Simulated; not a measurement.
For wurtzite ZnO, PBEsol (plane waves, PAW) gives:

```
Item                       Result
-------------------  ------------
lattice parameter a       3.230 Å
lattice parameter c       5.214 Å
cohesive energy      3.96 eV/atom
```

Problem. What does HSE06-D3(BJ) (plane waves, PAW) give for the same quantities?

Solution. 
- lattice constant a: 3.226 Å (falls by 0.1 %)
- lattice parameter c: 5.180 Å (shrinks by 0.7 %)
- cohesive energy: 3.74 eV/atom (falls by 0.22 eV/atom)

For comparison: lattice constant a 3.248 Å (measured, 4 K, zero-point motion not removed; as tabulated in arXiv:1206.3780); lattice parameter c 5.204 Å (measured, 4 K, zero-point motion not removed; as tabulated in arXiv:1206.3780); cohesive energy 3.8 ± 0.03 eV/atom (worked out here from tabulated enthalpies at 298 K, copied from a table, unchecked, brought to a static lattice with a Debye model, atoms in their spin–orbit ground levels; inputs from the CRC Handbook).

Changes are worked out from the printed values.

Unless a cell is named, each level is at its own relaxed cell (PBEsol 11.78, HSE06-D3(BJ) 11.67 Å³/atom).

The program's density-functional and Hartree–Fock values are scalar-relativistic unless marked +SOC, with PAW data made under PBE.
